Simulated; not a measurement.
# B₂+ (quartet): wave-function methods side by side at distance B1–B2 = 3.592 Å, cc-pVTZ

Aim: climb from Hartree-Fock through coupled cluster and multireference methods for B₂+ (quartet) at one geometry and basis, and see what each rung misses.

The runs use an electronic-structure code, Gaussian basis; cc-pVTZ, core rule «outside noble gas», up to 2 orbitals frozen.

The runs, in order: UHF; CCSD(T) on ROHF; CCSD(T) on UHF; BCCD(T) on ROHF; CISD as a restricted active space (open shells left free, so some higher excitations enter); CCSDT(Q) on ROHF; CCSDT(Q) on UHF; CASSCF and MRCISD+Q, 5 electrons in 5 orbitals; CASSCF and NEVPT2, 5 electrons in 5 orbitals; Full CI.

29 further runs of the same task are left out: 8 for a known fault of the program, 15 that didn't finish, 6 set aside as unsound or not needed. Runs told in other sessions of the task aren't counted.

### Step 1. The geometry

The geometry derives from a PBE0/def2-TZVP stationary point (not a proven minimum). One bond is set to the value named and the two fragments are kept rigid.

2 atoms, charge 1, spin multiplicity 4.

Atoms are counted from 1 here; the program's logs count them from 0.

No contacts short enough for the rule that draws bonds.

In the tables R marks a restricted open-shell determinant and U an unrestricted one; 'pair' is the active space of 5 electrons in 5 orbitals; energies count from the table's Hartree-Fock row.

### Step 2. UHF

File in.yaml:

```yaml
crystal:
  periodic: [false, false, false]
  atoms:
    - {symbol: B, position_ang: [0.000000, 0.000000, 0.000000]}
    - {symbol: B, position_ang: [0.000000, 0.000000, 3.592000]}
basis:
  gaussian: {orbitals: cc-pVTZ}
total_charge: 1
magnetization: {spin_polarized: true, initial_magnetization: 3}
hamiltonian: {xc: hf}
output: {orbitals: {seedname: orbitals}}
```

Run with:

```sh
dft run in.yaml --threads 1 --pin off --events-out ev --progress --plain --max-ram 2393MiB
```

Output:

```text
Functional definition: HF
  name "HF"
  cite "Fock, Z. Phys. 61, 126 (1930) doi:10.1007/BF01340294"
  parent pbe
  exchange = exact_x
  correlation = 0
506 factors; their error is unknown
mean field evaluation 1: about -1321.0174 eV, gradient 3.4e0 eV
mean field evaluation 2: about -1321.1952 eV, gradient 1.6e0 eV
mean field evaluation 4: about -1321.2915 eV, gradient 3.6e-1 eV
mean field evaluation 8: about -1321.3149 eV, gradient 6.0e-3 eV
mean field evaluation 16: about -1321.3149 eV, gradient 2.3e-3 eV
mean field evaluation 32: about -1321.0174 eV, gradient 3.4e0 eV
mean field evaluation 64: about -1324.1244 eV, gradient 5.6e0 eV
mean field evaluation 96: about -1324.6974 eV, gradient 7.0e-1 eV
mean field evaluation 128: about -1324.8970 eV, gradient 1.4e0 eV
mean field evaluation 160: about -1321.3149 eV, gradient 1.8e-2 eV
mean field -1325.23349828 eV, -48.7014327863 hartree, gradient 1.3e-5 eV, S^2 3.797524; 7 other end points of the search recorded, 0 dependent functions left out
reference -1325.23349828 eV, -48.7014327863 hartree; 6, 3 occupied and 54, 57 virtual orbitals, 506 factors
Total energy: -1325.23349828 eV, -48.7014327863 hartree
```

Run time: 0.93 s. Hardware: 1 thread of Arm Neoverse V1, shared host.

From the report: ⟨S²⟩ of the determinant 3.798 (pure quartet: 3.75).

### Step 3. CCSD(T) on ROHF

File in.yaml:

```yaml
crystal:
  periodic: [false, false, false]
  atoms:
    - {symbol: B, position_ang: [0.000000, 0.000000, 0.000000]}
    - {symbol: B, position_ang: [0.000000, 0.000000, 3.592000]}
basis:
  gaussian: {orbitals: cc-pVTZ}
total_charge: 1
magnetization: {spin_polarized: false, initial_magnetization: 3}
correlation: {method: ccsd_t, electrons: outside_noble_gas}
output: {forces: true}
```

The command is unchanged.

Output, cut to the lines that bear on the results:

```text
Functional definition: HF
  name "HF"
  cite "Fock, Z. Phys. 61, 126 (1930) doi:10.1007/BF01340294"
  parent pbe
[...]
350 factors; integrals over basis functions are off by at most 1.1e-3 eV
[...]
mean field -1325.20150317 eV, -48.7002569877 hartree, gradient 1.5e-6 eV, S^2 3.750000; 21 other end points of the search recorded, 0 dependent functions left out
[...]
determinant -1325.20150317 eV, -48.7002569877 hartree, with singles and doubles -1327.42611701 eV, -48.7820100384 hartree
determinant -1323.96410725 eV, -48.6547835264 hartree, with singles and doubles -1326.05742882 eV, -48.7317116751 hartree
determinant -1323.86638999 eV, -48.6511924834 hartree, with singles and doubles -1326.02714198 eV, -48.7305986541 hartree
determinant -1323.65218121 eV, -48.6433204558 hartree, with singles and doubles -1326.15511707 eV, -48.7353016519 hartree
[...]
determinant -1321.21994512 eV, -48.5539374283 hartree, with singles and doubles -1326.53379116 eV, -48.7492176682 hartree
2 core orbitals not correlated: weight in the atoms' cores, before any rotation towards them, 1.000 or more for the frozen orbitals, at most 0.000 for the correlated occupied ones
reference -1325.20150317 eV, -48.7002569877 hartree; 4, 1 occupied and 54, 57 virtual orbitals, 350 factors
second order -1.37972478 eV of doubles, -0.00269699 eV of singles
cycle   1  -2.15902209 eV  change   -6.0e-2 eV  update   2.2e-2
[...]
cycle  23  -2.18224383 eV  change    1.3e-7 eV  update   1.7e-7
perturbative correction -0.02895633 eV, -0.0010641254 hartree
[...]
Total energy: -1327.41270333 eV, -48.7815170947 hartree
Atom 0 at     0.000000     0.000000     0.000000 Å, force     0.000000     0.000000     0.600578 eV/Å
Atom 1 at     0.000000     0.000000     3.592000 Å, force    -0.000000    -0.000000    -0.600578 eV/Å
Dipole moment:    -0.000000     0.000000    -0.884165 e Å
```

Run time: 9 s. Hardware: 1 thread of Arm Neoverse V1, shared host.

From the report: correlation -2.2112 eV; T1 0.044; largest double amplitude 0.13.

### Step 4. CCSD(T) on UHF

Edit in.yaml of step 3 so:

```diff
@@ -8,3 +8,3 @@
 total_charge: 1
-magnetization: {spin_polarized: false, initial_magnetization: 3}
+magnetization: {spin_polarized: true, initial_magnetization: 3}
 correlation: {method: ccsd_t, electrons: outside_noble_gas}
```

Launched as before.

Output, cut to the lines that bear on the results:

```text
Functional definition: HF
  name "HF"
  cite "Fock, Z. Phys. 61, 126 (1930) doi:10.1007/BF01340294"
  parent pbe
[...]
350 factors; integrals over basis functions are off by at most 1.1e-3 eV
[...]
mean field -1325.23349826 eV, -48.7014327855 hartree, gradient 1.2e-6 eV, S^2 3.797525; 32 other end points of the search recorded, 0 dependent functions left out
determinant -1325.23349826 eV, -48.7014327855 hartree, with singles and doubles -1327.42932912 eV, -48.7821280811 hartree
determinant -1324.76310809 eV, -48.6841462656 hartree, with singles and doubles -1326.90636764 eV, -48.7629096012 hartree
determinant -1324.09117354 eV, -48.6594531262 hartree, with singles and doubles -1326.10487607 eV, -48.7334553295 hartree
determinant -1324.07332149 eV, -48.6587970755 hartree, with singles and doubles -1326.06221892 eV, -48.7318877081 hartree
[...]
determinant -1324.76310809 eV, -48.6841462656 hartree, with singles and doubles -1326.86094575 eV, -48.7612403775 hartree
2 core orbitals not correlated: weight in the atoms' cores, before any rotation towards them, 1.000 or more for the frozen orbitals, at most 0.000 for the correlated occupied ones
reference -1325.23349826 eV, -48.7014327855 hartree; 4, 1 occupied and 54, 57 virtual orbitals, 350 factors
second order -1.32753743 eV of doubles, -0.00000000 eV of singles
cycle   1  -2.15089752 eV  change   -1.4e-6 eV  update   2.5e-6
[...]
cycle   7  -2.15089866 eV  change   -2.6e-8 eV  update   1.8e-7
perturbative correction -0.02906358 eV, -0.0010680668 hartree
[...]
Total energy: -1327.41346050 eV, -48.7815449202 hartree
Atom 0 at     0.000000     0.000000     0.000000 Å, force     0.000000    -0.000000     0.599856 eV/Å
Atom 1 at     0.000000     0.000000     3.592000 Å, force     0.000000    -0.000000    -0.599856 eV/Å
Dipole moment:    -0.000000    -0.000000    -0.886282 e Å
```

Wall time 11 s (1 thread of Arm Neoverse V1, shared host).

From the report: ⟨S²⟩ of the determinant 3.798 (pure quartet: 3.75); correlation -2.1800 eV; T1 0.045; largest double amplitude 0.13.

### Step 5. BCCD(T) on ROHF

File in.yaml:

```yaml
crystal:
  periodic: [false, false, false]
  atoms:
    - {symbol: B, position_ang: [0.000000, 0.000000, 0.000000]}
    - {symbol: B, position_ang: [0.000000, 0.000000, 3.592000]}
basis:
  gaussian: {orbitals: cc-pVTZ}
total_charge: 1
magnetization: {spin_polarized: false, initial_magnetization: 3}
correlation: {method: bccd_t, electrons: outside_noble_gas}
```

Same command.

Output, cut to the lines that bear on the results:

```text
Functional definition: HF
  name "HF"
  cite "Fock, Z. Phys. 61, 126 (1930) doi:10.1007/BF01340294"
  parent pbe
[...]
350 factors; integrals over basis functions are off by at most 1.1e-3 eV
[...]
mean field -1325.20150317 eV, -48.7002569877 hartree, gradient 1.5e-6 eV, S^2 3.750000; 21 other end points of the search recorded, 0 dependent functions left out
[...]
determinant -1325.20150317 eV, -48.7002569877 hartree, with singles and doubles -1327.42611701 eV, -48.7820100384 hartree
determinant -1323.96410725 eV, -48.6547835264 hartree, with singles and doubles -1326.05742882 eV, -48.7317116751 hartree
determinant -1323.86638999 eV, -48.6511924834 hartree, with singles and doubles -1326.02714198 eV, -48.7305986541 hartree
determinant -1323.65218121 eV, -48.6433204558 hartree, with singles and doubles -1326.15511707 eV, -48.7353016519 hartree
determinant -1323.54258117 eV, -48.6392927285 hartree, with singles and doubles -1326.14387158 eV, -48.7348883881 hartree
determinant -1323.02731715 eV, -48.6203571253 hartree, with singles and doubles -1325.67351448 eV, -48.7176030834 hartree
determinant -1322.89252285 eV, -48.6154035261 hartree, with singles and doubles -1325.50963110 eV, -48.7115804801 hartree
determinant -1321.21994512 eV, -48.5539374283 hartree, with singles and doubles -1326.53379116 eV, -48.7492176682 hartree
2 core orbitals not correlated: weight in the atoms' cores, before any rotation towards them, 1.000 or more for the frozen orbitals, at most 0.000 for the correlated occupied ones
reference -1325.20150317 eV, -48.7002569877 hartree; 4, 1 occupied and 54, 57 virtual orbitals, 350 factors
second order -1.37972478 eV of doubles, -0.00269699 eV of singles
cycle   1  -2.16628003 eV  change   -6.7e-2 eV  update   2.2e-2
[...]
cycle  18  -2.17618413 eV  change    7.5e-7 eV  update   4.9e-6
perturbative correction -0.03434526 eV, -0.0012621651 hartree
Total energy: -1327.41203256 eV, -48.7814924445 hartree
```

Wall time 6.5 s (1 thread of Arm Neoverse V1, shared host).

From the report: correlation -2.2105 eV; largest double amplitude 0.12.

### Step 6. CISD as a restricted active space (open shells left free, so some higher excitations enter)

Edit in.yaml of step 5 so:

```diff
@@ -9,2 +9,2 @@
 magnetization: {spin_polarized: false, initial_magnetization: 3}
-correlation: {method: bccd_t, electrons: outside_noble_gas}
+correlation: {active_space: {ras: {orbitals: [1, 3, 54], electrons: 5, max_holes: 2, max_particles: 2}, fixed_orbitals: true}}
```

Same command.

Output, cut to the lines that bear on the results:

```text
Functional definition: HF
  name "HF"
  cite "Fock, Z. Phys. 61, 126 (1930) doi:10.1007/BF01340294"
  parent pbe
[...]
350 factors; integrals over basis functions are off by at most 1.1e-3 eV
[...]
mean field -1325.20150317 eV, -48.7002569877 hartree, gradient 1.5e-6 eV, S^2 3.750000; 19 other end points of the search recorded, 0 dependent functions left out
reference -1325.20150317 eV, -48.7002569877 hartree; 6, 3 occupied and 54, 57 virtual orbitals, 350 factors
state -1327.32763329 eV, -48.7783908285 hartree
Total energy: -1327.32763329 eV, -48.7783908285 hartree
```

Wall time 3.1 s (1 thread of Arm Neoverse V1, shared host).

From the report: 12,564 determinants.

### Step 7. CCSDT(Q) on ROHF

Edit in.yaml of step 6 so:

```diff
@@ -9,2 +9,2 @@
 magnetization: {spin_polarized: false, initial_magnetization: 3}
-correlation: {active_space: {ras: {orbitals: [1, 3, 54], electrons: 5, max_holes: 2, max_particles: 2}, fixed_orbitals: true}}
+correlation: {method: ccsdt_q, electrons: outside_noble_gas}
```

Launched as before.

Output, cut to the lines that bear on the results:

```text
Functional definition: HF
  name "HF"
  cite "Fock, Z. Phys. 61, 126 (1930) doi:10.1007/BF01340294"
  parent pbe
[...]
651 factors; integrals over basis functions are off by at most 1.0e-7 eV
[...]
mean field -1325.20151270 eV, -48.7002573378 hartree, gradient 3.2e-6 eV, S^2 3.750000; 21 other end points of the search recorded, 0 dependent functions left out
[...]
determinant -1325.20151270 eV, -48.7002573378 hartree, with singles and doubles -1327.42613477 eV, -48.7820106910 hartree
determinant -1323.96412169 eV, -48.6547840571 hartree, with singles and doubles -1326.05743534 eV, -48.7317119148 hartree
determinant -1323.86640416 eV, -48.6511930041 hartree, with singles and doubles -1326.02716581 eV, -48.7305995302 hartree
determinant -1323.65219422 eV, -48.6433209337 hartree, with singles and doubles -1326.15513749 eV, -48.7353024026 hartree
determinant -1323.54259470 eV, -48.6392932257 hartree, with singles and doubles -1326.14389574 eV, -48.7348892759 hartree
determinant -1323.02733290 eV, -48.6203577039 hartree, with singles and doubles -1325.67353546 eV, -48.7176038544 hartree
determinant -1322.89253613 eV, -48.6154040139 hartree, with singles and doubles -1325.50965504 eV, -48.7115813601 hartree
determinant -1321.21995445 eV, -48.5539377708 hartree, with singles and doubles -1326.53379681 eV, -48.7492178759 hartree
2 core orbitals not correlated: weight in the atoms' cores, before any rotation towards them, 1.000 or more for the frozen orbitals, at most 0.000 for the correlated occupied ones
reference -1325.20151270 eV, -48.7002573378 hartree; 4, 1 occupied and 54, 57 virtual orbitals, 651 factors
second order -1.37973159 eV of doubles, -0.00269708 eV of singles
cycle   1  -1.79385159 eV  change   -4.1e-1 eV  update   8.0e-2
[...]
cycle  54  -2.22596003 eV  change   -3.9e-7 eV  update   4.9e-7
perturbative correction -0.00130854 eV, -0.0000480880 hartree
Total energy: -1327.42878127 eV, -48.7821079481 hartree
```

Wall time 46 s (1 thread of Arm Neoverse V1, shared host); peak memory 0.35 GiB.

From the report: correlation -2.2273 eV; T1 0.051; largest double amplitude 0.14.

[end of part 1 of 2]
